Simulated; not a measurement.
**C₂HF₂N: inputs that go wrong**

2 inputs were typed for C₂HF₂N. Each is run as it stands; the log then has to tell whether the result can be used.

Program: an electronic-structure code, Gaussian basis. Level of theory: the settings change from run to run. These are calculated values, not measurements.

### 1 The relaxed structure

The structure was relaxed beforehand with PBE0-D4 in a triple-zeta def2 set.

SMILES `N#CC(F)F`, 6 atoms, charge 0, spin multiplicity 1.

Atoms are counted from 1 here; the program's logs count them from 0.

Bond lengths: N1–C2 1.147 Å, C2–C3 1.475 Å, C3–F4 1.345 Å, C3–F5 1.345 Å, C3–H6 1.094 Å. Angles: N1–C2–C3 177.4°, C2–C3–F4 109.6°, C2–C3–F5 109.6°, C2–C3–H6 110.7°, F4–C3–F5 108.7°, F4–C3–H6 109.0°, F5–C3–H6 109.0°.

### 2 Input 1

in.yaml reads:

```yaml
crystal:
  periodic: [false, false, false]
  atoms:
    - {symbol: N, position_ang: [1.134187, -1.779693, 0.601164]}
    - {symbol: C, position_ang: [0.510007, -0.808157, 0.215687]}
    - {symbol: C, position_ang: [-0.213767, 0.404151, -0.083333]}
    - {symbol: F, position_ang: [-1.390925, 0.050198, -0.630349]}
    - {symbol: F, position_ang: [0.401386, 1.042208, -0.970536]}
    - {symbol: H, position_ang: [-0.460635, 0.994812, 0.755767]}
basis:
  gaussian: {orbitals: "6-31G*"}
magnetization: {spin_polarized: true, initial_magnetization: 0}
hamiltonian: {xc: {name: wB97M-V}, dispersion: d2}
accuracy: high
```

On the command line:

```bash
$ dft run in.yaml --threads 4 --pin off --events-out ev --progress --plain --max-ram 10444MiB
```

The program printed:

```text
Error: YAML parse error: error: line 13 column 48: hamiltonian.dispersion: `d2` is not `none`, `rvv10`, `d3bj`, `d3bjatm`, `d4` or a map `{method: …, s8: …, a1: …, a2_bohr: …}` (numbers without units, a2 in bohr) or `{method: …, functional: …}`
  --> <input>:13:48
   |
11 |   gaussian: {orbitals: "6-31G*"}
12 | magnetization: {spin_polarized: true, initial_magnetization: 0}
13 | hamiltonian: {xc: {name: wB97M-V}, dispersion: d2}
   |                                                ^ hamiltonian.dispersion: `d2` is not `none`, `rvv10`, `d3bj`, `d3bjatm`, `d4` or a map `{method: …, s8: …, a1: …, a2_bohr: …}` (numbers without units, a2 in bohr) or `{method: …, functional: …}`
14 | accuracy: high
   |
```

Wall time 0.05 s (4 threads of Intel Xeon Platinum 8488C, shared host).

**Diagnosis.** Refused before any calculation. d2 isn't among the dispersion terms that the program offers. Its coordinates are also moved off the relaxed structure. 

### 3 Input 2

in.yaml reads:

```yaml
crystal:
  periodic: [false, false, false]
  atoms:
    - {symbol: N, position_ang: [1.135711, -1.740371, 0.608411]}
    - {symbol: C, position_ang: [0.534985, -0.821815, 0.275057]}
    - {symbol: C, position_ang: [-0.236662, 0.381029, -0.091222]}
    - {symbol: F, position_ang: [-1.420481, 0.016319, -0.614350]}
    - {symbol: F, position_ang: [0.441620, 1.090258, -1.010479]}
    - {symbol: H, position_ang: [-0.412974, 1.010480, 0.786481]}
basis:
  gaussian: {orbitals: cc-pVTZ-DK, fitting: {mean_field: def2-universal-jkfit}}
magnetization: {spin_polarized: true, initial_magnetization: 6}
hamiltonian: {xc: {name: B97}}
output: {forces: true}
```

Launched as before.

The program printed, shortened:

```text
Functional definition: B97
  name "B97"
  cite "Becke, J. Chem. Phys. 107, 8554 (1997) doi:10.1063/1.475007"
[...]
      + integral(e_c_pw_opposite_spin*poly(b97_u_opposite, cos0, cos1, cos2))
399 factors; integrals over basis functions are off by at most 9.1e-1 eV
[...]
mean field -8996.77966698 eV, -330.6255545251 hartree, gradient 4.7e-5 eV, S^2 12.011567; 6 other end points of the search recorded, 0 dependent functions left out
[...]
reference -8996.77969789 eV, -330.6255556612 hartree; 22, 16 occupied and 142, 148 virtual orbitals, 399 factors
Total energy: -8996.77969789 eV, -330.6255556612 hartree
Relativity: scalar
Atom 0 at     1.135711    -1.740371     0.608411 Å, force    17.521335   -27.005711     9.141587 eV/Å
Atom 1 at     0.534985    -0.821815     0.275057 Å, force   -16.155582    25.320396    -7.290239 eV/Å
Atom 2 at    -0.236662     0.381029    -0.091222 Å, force    -0.010849    -1.671600    -4.583398 eV/Å
Atom 3 at    -1.420481     0.016319    -0.614350 Å, force    -0.747790     0.430438    -0.192285 eV/Å
Atom 4 at     0.441620     1.090258    -1.010479 Å, force    -0.082156     0.814355    -0.333733 eV/Å
Atom 5 at    -0.412974     1.010480     0.786481 Å, force    -0.524959     2.112122     3.258068 eV/Å
Dipole moment:     0.006701    -0.198416    -0.506367 e Å
```

Wall time 4.7 s (4 threads of Intel Xeon Platinum 8488C, shared host).

What is wrong: The run converged, but a converged run isn't a right one. The spin is set far too high for this molecule. It asks for 6 unpaired electrons; the ground state has 0. Its energy belongs to an excited spin state, not the ground state. To mend it, set initial_magnetization back to that of the ground state.

### 4 Summary

```csv
input,level,ended,cause,time
1,wB97M-V/6-31G*,refused,d2 isn't among the dispersion terms that the program offers,0.05 s
2,B97/cc-pVTZ-DK,converged,the spin is set far too high for this molecule,4.7 s
```

In words: 1 refused, 1 converged. A refusal costs next to no computing time. The dangerous case is the input that converges on a wrong geometry, charge, spin, basis or grid: often only a look at the input shows it.
